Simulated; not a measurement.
# BH₃ (singlet): correlated methods under varied settings at a displaced geometry (v1)

What do other methods and options give for BH₃ (singlet) at this geometry, and how long do they take?

Computed with an electronic-structure code, Gaussian basis. Level: the settings change from run to run.

21 further runs of the same task are left out: 5 for a known fault of the program, 8 that didn't finish, 8 set aside as unsound or not needed.

### 1 The system

The geometry is a PBE0/def2-TZVP stationary point (not a proven minimum) with its atoms shifted at random (size 0.040 Å).

4 atoms, charge 0, spin multiplicity 1.

Atoms are counted from 1 here; the program's logs count them from 0.

Bond lengths: B1–H2 1.193 Å, B1–H3 1.209 Å, B1–H4 1.239 Å. Angles: H2–B1–H3 117.7°, H2–B1–H4 121.0°, H3–B1–H4 121.1°.

### 2 MP2 on UHF/6-31G*

Contents of in.yaml:

```yaml
crystal:
  periodic: [false, false, false]
  atoms:
    - {symbol: B, position_ang: [0.000681, -0.000538, 0.006476]}
    - {symbol: H, position_ang: [1.193225, -0.002124, -0.004935]}
    - {symbol: H, position_ang: [-0.561482, 1.068843, -0.050128]}
    - {symbol: H, position_ang: [-0.639047, -1.060952, -0.014393]}
basis:
  gaussian: {orbitals: "6-31G*"}
magnetization: {spin_polarized: true, initial_magnetization: 0}
correlation: {method: mp2, electrons: valence}
```

The run is started by

```sh
$ dft run in.yaml --threads 1 --pin off --events-out ev --progress --plain --max-ram 2393MiB
```

Output:

```text
Functional definition: HF
  name "HF"
  cite "Fock, Z. Phys. 61, 126 (1930) doi:10.1007/BF01340294"
  parent pbe
  exchange = exact_x
  correlation = 0
235 factors; integrals over basis functions are off by at most 7.0e-4 eV
mean field evaluation 1: about -717.6651 eV, gradient 6.7e0 eV
mean field evaluation 2: about -717.6656 eV, gradient 6.7e0 eV
mean field evaluation 4: about -718.0620 eV, gradient 1.8e-1 eV
mean field evaluation 8: about -718.0623 eV, gradient 1.8e-5 eV
mean field -718.06230267 eV, -26.3883029030 hartree, gradient 2.5e-6 eV, S^2 0.000000; 0 other end points of the search recorded, 0 dependent functions left out
1 core orbitals not correlated: weight in the atoms' cores, before any rotation towards them, 1.000 or more for the frozen orbitals, at most 0.000 for the correlated occupied ones
reference -718.06230267 eV, -26.3883029030 hartree; 3, 3 occupied and 17, 17 virtual orbitals, 235 factors
second order -2.02704923 eV of doubles, -0.00000000 eV of singles
Total energy: -720.08935190 eV, -26.4627955883 hartree
```

Run time: 0.06 s. Hardware: 1 thread of Arm Neoverse V2, shared host.

From the report: ⟨S²⟩ of the determinant 0.000 (pure singlet: 0.00).

### 3 HF/cc-pVDZ

in.yaml, as its differences from that of step 2:

```diff
@@ -8,4 +8,5 @@
 basis:
-  gaussian: {orbitals: "6-31G*"}
+  gaussian: {orbitals: cc-pVDZ}
 magnetization: {spin_polarized: true, initial_magnetization: 0}
-correlation: {method: mp2, electrons: valence}
+hamiltonian: {xc: hf}
+output: {forces: true, orbitals: {seedname: orbitals}}
```

Launched as before.

Output:

```text
Functional definition: HF
  name "HF"
  cite "Fock, Z. Phys. 61, 126 (1930) doi:10.1007/BF01340294"
  parent pbe
  exchange = exact_x
  correlation = 0
259 factors; integrals over basis functions are off by at most 1.2e-3 eV
mean field evaluation 1: about -717.7036 eV, gradient 6.6e0 eV
mean field evaluation 2: about -717.7033 eV, gradient 6.6e0 eV
mean field evaluation 4: about -718.0996 eV, gradient 1.2e-1 eV
mean field evaluation 8: about -718.0998 eV, gradient 1.1e-4 eV
mean field -718.09977975 eV, -26.3896801601 hartree, gradient 1.7e-5 eV, S^2 0.000000; 0 other end points of the search recorded, 0 dependent functions left out
the calculation of the forces begins
reference -718.09977975 eV, -26.3896801601 hartree; 4, 4 occupied and 25, 25 virtual orbitals, 259 factors
Total energy: -718.09977975 eV, -26.3896801601 hartree
Atom 0 at     0.000681    -0.000538     0.006476 Å, force    -0.623860    -0.385162    -0.394290 eV/Å
Atom 1 at     1.193225    -0.002124    -0.004935 Å, force     0.153638    -0.140062     0.125917 eV/Å
Atom 2 at    -0.561482     1.068843    -0.050128 Å, force    -0.012991    -0.303106     0.134406 eV/Å
Atom 3 at    -0.639047    -1.060952    -0.014393 Å, force     0.483213     0.828330     0.133968 eV/Å
Dipole moment:     0.007640     0.004352     0.015108 e Å
```

Run time: 0.09 s. Hardware: 1 thread of Arm Neoverse V2, shared host.

From the report: ⟨S²⟩ of the determinant 0.000 (pure singlet: 0.00).

### 4 CCSD on RHF/6-31G*

in.yaml, as its differences from that of step 3:

```diff
@@ -8,5 +8,4 @@
 basis:
-  gaussian: {orbitals: cc-pVDZ}
-magnetization: {spin_polarized: true, initial_magnetization: 0}
-hamiltonian: {xc: hf}
-output: {forces: true, orbitals: {seedname: orbitals}}
+  gaussian: {orbitals: "6-31G*"}
+magnetization: {spin_polarized: false}
+correlation: {method: ccsd, electrons: valence}
```

Same command.

Output:

```text
Functional definition: HF
  name "HF"
  cite "Fock, Z. Phys. 61, 126 (1930) doi:10.1007/BF01340294"
  parent pbe
  exchange = exact_x
  correlation = 0
235 factors; integrals over basis functions are off by at most 7.0e-4 eV
mean field evaluation 1: about -717.6651 eV, gradient 9.5e0 eV
mean field evaluation 2: about -717.6656 eV, gradient 9.5e0 eV
mean field evaluation 4: about -718.0620 eV, gradient 2.5e-1 eV
mean field evaluation 8: about -718.0623 eV, gradient 2.6e-4 eV
mean field -718.06230267 eV, -26.3883029030 hartree, gradient 1.9e-6 eV, S^2 0.000000; 0 other end points of the search recorded, 0 dependent functions left out
1 core orbitals not correlated: weight in the atoms' cores, before any rotation towards them, 1.000 or more for the frozen orbitals, at most 0.000 for the correlated occupied ones
reference -718.06230267 eV, -26.3883029030 hartree; 3, 3 occupied and 17, 17 virtual orbitals, 235 factors
second order -2.02704923 eV of doubles, -0.00000000 eV of singles
cycle   1  -2.40829875 eV  change   -3.8e-1 eV  update   4.2e-2
cycle   2  -2.54864214 eV  change   -1.4e-1 eV  update   1.4e-2
cycle   3  -2.55139128 eV  change   -2.7e-3 eV  update   2.3e-3
cycle   4  -2.55156510 eV  change   -1.7e-4 eV  update   4.8e-4
cycle   5  -2.55155472 eV  change    1.0e-5 eV  update   1.5e-4
cycle   6  -2.55155722 eV  change   -2.5e-6 eV  update   2.9e-5
cycle   7  -2.55156359 eV  change   -6.4e-6 eV  update   6.6e-6
Total energy: -720.61386626 eV, -26.4820711353 hartree
```

It took 0.09 s on 1 thread of Arm Neoverse V2, shared host.

From the report: correlation -2.5516 eV; T1 0.008; largest double amplitude 0.05.

### 5 BCCD(T) on UHF/cc-pVDZ

in.yaml, as its differences from that of step 4:

```diff
@@ -8,4 +8,4 @@
 basis:
-  gaussian: {orbitals: "6-31G*"}
-magnetization: {spin_polarized: false}
-correlation: {method: ccsd, electrons: valence}
+  gaussian: {orbitals: cc-pVDZ}
+magnetization: {spin_polarized: true, initial_magnetization: 0}
+correlation: {method: bccd_t, electrons: outside_noble_gas}
```

Launched as before.

Output:

```text
Functional definition: HF
  name "HF"
  cite "Fock, Z. Phys. 61, 126 (1930) doi:10.1007/BF01340294"
  parent pbe
  exchange = exact_x
  correlation = 0
259 factors; integrals over basis functions are off by at most 1.2e-3 eV
mean field evaluation 1: about -717.7036 eV, gradient 6.6e0 eV
mean field evaluation 2: about -717.7033 eV, gradient 6.6e0 eV
mean field evaluation 4: about -718.0996 eV, gradient 1.2e-1 eV
mean field evaluation 8: about -718.0998 eV, gradient 1.1e-4 eV
mean field evaluation 16: about -718.0998 eV, gradient 1.7e-3 eV
mean field -718.09977975 eV, -26.3896801601 hartree, gradient 1.1e-6 eV, S^2 0.000000; 1 other end points of the search recorded, 0 dependent functions left out
1 core orbitals not correlated: weight in the atoms' cores, before any rotation towards them, 1.000 or more for the frozen orbitals, at most 0.000 for the correlated occupied ones
reference -718.09977975 eV, -26.3896801601 hartree; 3, 3 occupied and 25, 25 virtual orbitals, 259 factors
second order -2.51464368 eV of doubles, -0.00000000 eV of singles
cycle   1  -3.01170676 eV  change   -5.0e-1 eV  update   4.4e-2
cycle   2  -3.17007431 eV  change   -1.6e-1 eV  update   1.4e-2
cycle   3  -3.17395102 eV  change   -3.9e-3 eV  update   2.3e-3
cycle   4  -3.17403823 eV  change   -8.7e-5 eV  update   4.2e-4
cycle   5  -3.17391200 eV  change    1.3e-4 eV  update   1.4e-4
cycle   6  -3.17390832 eV  change    3.7e-6 eV  update   3.8e-5
cycle   7  -3.17392116 eV  change   -1.3e-5 eV  update   7.5e-6
cycle   8  -3.17391948 eV  change    1.7e-6 eV  update   1.8e-6
perturbative correction -0.04326193 eV, -0.0015898465 hartree
Total energy: -721.31696115 eV, -26.5079093961 hartree
```

It took 0.24 s on 1 thread of Arm Neoverse V2, shared host.

From the report: ⟨S²⟩ of the determinant 0.000 (pure singlet: 0.00); correlation -3.2172 eV; largest double amplitude 0.05.

### 6 BCCD(T)/cc-pVDZ

in.yaml, as its differences from that of step 5:

```diff
@@ -8,4 +8,7 @@
 basis:
-  gaussian: {orbitals: cc-pVDZ}
-magnetization: {spin_polarized: true, initial_magnetization: 0}
-correlation: {method: bccd_t, electrons: outside_noble_gas}
+  gaussian: {orbitals: cc-pVDZ, point_charges: [{charge: 1.00, position_ang: [3.707, 0.410, 0.061]}]}
+magnetization: {spin_polarized: false}
+hamiltonian: {xc: {name: PBE}}
+correlation: {method: bccd_t, electrons: all, diis_vectors: 1}
+scf: {lower_state_search: off}
+output: {forces: true}
```

The command is unchanged.

Output:

```text
Functional definition: PBE
  name "PBE"
  cite "Perdew, Burke & Ernzerhof, Phys. Rev. Lett. 77, 3865 (1996) doi:10.1103/PhysRevLett.77.3865"
  parent pbe
  parameter kappa = 0.804
  parameter beta = 0.06672455060314922
  exchange = pbe_x(kappa = kappa, mu = beta*pi^2/3)
  correlation = pbe_c(beta = beta)
these checks for a lower state are left out or cut short: starts, cluster_reference, orbital_swaps, neighbouring_geometries, increment
259 factors; integrals over basis functions are off by at most 1.2e-3 eV
mean field evaluation 1: about -721.4223 eV, gradient 1.4e1 eV
mean field evaluation 2: about -721.4205 eV, gradient 1.4e1 eV
mean field evaluation 4: about -722.3695 eV, gradient 1.2e0 eV
mean field evaluation 8: about -722.3743 eV, gradient 1.6e-3 eV
mean field -722.37434806 eV, -26.5467676481 hartree, gradient 4.3e-6 eV, S^2 0.000000; 0 other end points of the search recorded, 0 dependent functions left out
reference -718.19262934 eV, -26.3930923199 hartree; 4, 4 occupied and 25, 25 virtual orbitals, 259 factors
second order -2.61568062 eV of doubles, -0.10572430 eV of singles
cycle   1  -3.19504708 eV  change   -4.8e-1 eV  update   4.2e-2
cycle   2  -3.34454128 eV  change   -1.5e-1 eV  update   1.2e-2
cycle   3  -3.34913276 eV  change   -4.6e-3 eV  update   2.0e-3
cycle   4  -3.34912310 eV  change    9.7e-6 eV  update   5.8e-4
cycle   5  -3.34878365 eV  change    3.4e-4 eV  update   1.5e-4
cycle   6  -3.34864514 eV  change    1.4e-4 eV  update   5.8e-5
cycle   7  -3.34861256 eV  change    3.3e-5 eV  update   1.8e-5
cycle   8  -3.34860521 eV  change    7.3e-6 eV  update   6.5e-6
perturbative correction -0.04393624 eV, -0.0016146270 hartree
the calculation of the forces begins
mean field evaluation 16: about -722.3757 eV, gradient 1.5e-2 eV
Total energy: -721.58517080 eV, -26.5177659188 hartree
Atom 0 at     0.000681    -0.000538     0.006476 Å, force    -1.498912    -0.397019    -0.353593 eV/Å
Atom 1 at     1.193225    -0.002124    -0.004935 Å, force     1.055365    -0.097101     0.118761 eV/Å
Atom 2 at    -0.561482     1.068843    -0.050128 Å, force     0.106642    -0.116931     0.120355 eV/Å
Atom 3 at    -0.639047    -1.060952    -0.014393 Å, force     0.603940     0.656315     0.125056 eV/Å
Dipole moment:    -0.233057    -0.017347     0.011088 e Å
Checks for a lower state left out: starts, cluster_reference, orbital_swaps, neighbouring_geometries, increment
```

It took 0.63 s on 1 thread of Arm Neoverse V2, shared host.

From the report: correlation -3.3925 eV; largest double amplitude 0.04.

(Continued in part 2 of 2.)
